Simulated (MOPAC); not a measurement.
# C2H4N2S2 (dithiooxamide): MNDO

Aim: a geometry optimisation of C2H4N2S2 (dithiooxamide). 

Program for the calculation: MOPAC 23.2.5.

1 further run of the same task is left out (set aside as unsound or not needed).

**The experiment to reproduce.**

From CRC Handbook of Chemistry and Physics, for the gas at 298.15 K: heat of formation 19.8 kcal/mol.

The results are compared with them further down.

**1. The structure to begin with**

C2H4N2S2 has 10 atoms, charge 0, and is taken as a singlet. As SMILES, `NC(=S)C(N)=S`. All atoms were displaced at random from a relaxed shape. The run starts from this shape.

Bond lengths: N1–C2 1.330 Å, C2–S3 1.655 Å, C2–C4 1.528 Å, C4–N5 1.307 Å, C4–S6 1.664 Å, N1–H7 1.022 Å, N1–H8 0.989 Å, N5–H9 1.022 Å, N5–H10 1.008 Å. Some angles: N1–C2–S3 124.8°, N1–C2–C4 113.7°, S3–C2–C4 121.5°, C2–C4–N5 112.6°, C2–C4–S6 121.0°, N5–C4–S6 126.3°, C2–N1–H7 119.8°, C2–N1–H8 117.1°, C4–N5–H9 116.9°, C4–N5–H10 119.5°.

**2. A geometry optimisation at MNDO**

input.mop reads:

```
GNORM=0.02 SINGLET CYCLES=300 MULLIK DISP GRADIENTS MNDO AUX(PRECISION=9) THREADS=1
dithiooxamide

N     -0.356801    -1.732613    -0.173170
C      0.395653    -0.636000    -0.136022
S      2.034369    -0.607188    -0.367518
C     -0.394984     0.641856     0.142913
N      0.360479     1.708644     0.153854
S     -2.046525     0.603045     0.339046
H      0.078999    -2.641431    -0.343560
H     -1.331699    -1.613616    -0.055608
H     -0.100402     2.599828     0.350180
H      1.358168     1.611389     0.047141
```

On the command line:

```
$ mopac input.mop
```

input.out:

```text
MOPAC v23.2.5
MNDO CALCULATION RESULTS
[...]
 *  GNORM      - EXIT WHEN GRADIENT NORM DROPS BELOW 0.020
[...]
           Empirical Formula: C2 H4 N2 S2  =    10 atoms
      MOLECULAR POINT GROUP   :   C2h
[...]
 CYCLE:     1 TIME:   0.008 TIME LEFT:  2.00D  GRAD.:   207.850 HEAT:  61.23622
[...]
 CYCLE:    94 TIME:   0.000 TIME LEFT:  2.00D  GRAD.:     0.038 HEAT:  42.37849
[...]
     SCF FIELD WAS ACHIEVED
[...]
                              SUM =         42.37849 KCAL/MOL = FINAL HEAT OF FORMATION
          TOTAL ENERGY            =      -1183.36324 EV
          ELECTRONIC ENERGY       =      -3946.75380 EV
          CORE-CORE REPULSION     =       2763.39055 EV
          COSMO AREA              =        141.04 SQUARE ANGSTROMS
          COSMO VOLUME            =        134.38 CUBIC ANGSTROMS
          GRADIENT NORM           =          0.03799          =       0.01201 PER ATOM
          IONIZATION POTENTIAL    =          9.366835 EV
          HOMO LUMO ENERGIES (EV) =         -9.367 -1.049
          NO. OF FILLED LEVELS    =         17
          MOLECULAR WEIGHT        =        120.1870         POINT GROUP:  C2
[...]
                             CARTESIAN COORDINATES
   1    N        0.021614263    -1.739414476     0.598817644
   2    C        0.394599951    -0.629721582    -0.145568122
   3    S        1.606246676    -0.653085867    -1.143630494
   4    C       -0.399512860     0.622394322     0.116534165
   5    N        0.187786978     1.530841802     0.985034184
   6    S       -1.826144442     0.847079940    -0.499153358
   7    H        0.327387433    -2.631224186     0.256558518
   8    H       -0.915497986    -1.781132492     0.950341211
   9    H       -0.167279858     2.468492809     0.959410924
  10    H        1.184466070     1.516242072     1.084070151
           Empirical Formula: C2 H4 N2 S2  =    10 atoms
[...]
              NET ATOMIC CHARGES AND DIPOLE CONTRIBUTIONS
  ATOM NO.   TYPE          CHARGE      No. of ELECS.   s-Pop       p-Pop
    1          N          -0.272905        5.2729     1.51327     3.75964
    2          C           0.011744        3.9883     1.25926     2.72899
    3          S          -0.082703        6.0827     1.88880     4.19390
    4          C           0.011975        3.9880     1.25923     2.72879
    5          N          -0.273134        5.2731     1.51294     3.76019
    6          S          -0.082999        6.0830     1.88881     4.19419
    7          H           0.174822        0.8252     0.82518
    8          H           0.169048        0.8310     0.83095
    9          H           0.174977        0.8250     0.82502
   10          H           0.169174        0.8308     0.83083
 DIPOLE           X         Y         Z       TOTAL
 POINT-CHG.     0.168    -0.155     1.249     1.270
 HYBRID         0.114    -0.107     0.855     0.869
 SUM            0.282    -0.262     2.103     2.138
[...]
 * JOB ENDED NORMALLY *
[...]
```

It took 0.26 s on 1 thread of Arm Neoverse N1, shared host.

Steps, from the record of the run:

| step | energy from the first frame kept (eV) | largest force (eV/Å) |
| --- | --- | --- |
| 0 | 0.0000 | 5.3511 |
| 4 | -0.5443 | 1.6320 |
| 8 | -0.6348 | 0.6365 |
| 12 | -0.6642 | 0.1140 |
| 16 | -0.6725 | 0.2123 |
| 20 | -0.6769 | 0.1107 |
| 24 | -0.6772 | 0.0068 |
| 28 | -0.6773 | 0.0128 |
| 32 | -0.6787 | 0.0465 |
| 36 | -0.6911 | 0.4237 |
| 40 | -0.7524 | 1.0754 |
| 44 | -0.7902 | 0.4720 |
| 48 | -0.8109 | 0.2726 |
| 52 | -0.8165 | 0.1928 |
| 56 | -0.8175 | 0.0278 |
| 60 | -0.8177 | 0.0124 |
| 64 | -0.8177 | 0.0043 |
| 68 | -0.8177 | 0.0053 |
| 72 | -0.8177 | 0.0026 |
| 76 | -0.8177 | 0.0011 |
| 80 | -0.8177 | 0.0007 |
| 84 | -0.8177 | 0.0009 |
| 88 | -0.8177 | 0.0021 |
| 92 | -0.8177 | 0.0115 |
| 93 | -0.8177 | 0.0008 |

After the run. Bond lengths: N1–C2 1.387 Å, C2–S3 1.570 Å, C2–C4 1.506 Å, C4–N5 1.387 Å, C4–S6 1.570 Å, N1–H7 1.003 Å, N1–H8 1.002 Å, N5–H9 1.003 Å, N5–H10 1.002 Å. Some angles: N1–C2–S3 122.5°, N1–C2–C4 115.5°, S3–C2–C4 122.0°, C2–C4–N5 115.5°, C2–C4–S6 122.0°, N5–C4–S6 122.4°, C2–N1–H7 116.5°, C2–N1–H8 118.2°, C4–N5–H9 116.5°, C4–N5–H10 118.3°.

**3. Summary of results**

At MNDO:

```
               quantity          value
total energy at the end   -43.48780 Eh
          dipole moment         2.14 D
            HOMO energy       -9.37 eV
            LUMO energy       -1.05 eV
          HOMO–LUMO gap        8.32 eV
      heat of formation  42.4 kcal/mol
```

**Reading.** At the final geometry: Bond lengths: N1–C2 1.387 Å, C2–S3 1.570 Å, C2–C4 1.506 Å, C4–N5 1.387 Å, C4–S6 1.570 Å, N1–H7 1.003 Å, N1–H8 1.002 Å, N5–H9 1.003 Å, N5–H10 1.002 Å. Some angles: N1–C2–S3 122.5°, N1–C2–C4 115.5°, S3–C2–C4 122.0°, C2–C4–N5 115.5°, C2–C4–S6 122.0°, N5–C4–S6 122.4°, C2–N1–H7 116.5°, C2–N1–H8 118.2°, C4–N5–H9 116.5°, C4–N5–H10 118.3°. The optimisation took 93 steps and changed the energy by -0.818 eV. Mulliken charges run from -0.41 on N5 to +0.23 on H9. The measured heat of formation at 298 K is 19.8 kcal/mol (CRC Handbook of Chemistry and Physics); the method is off by +22.5 kcal/mol.
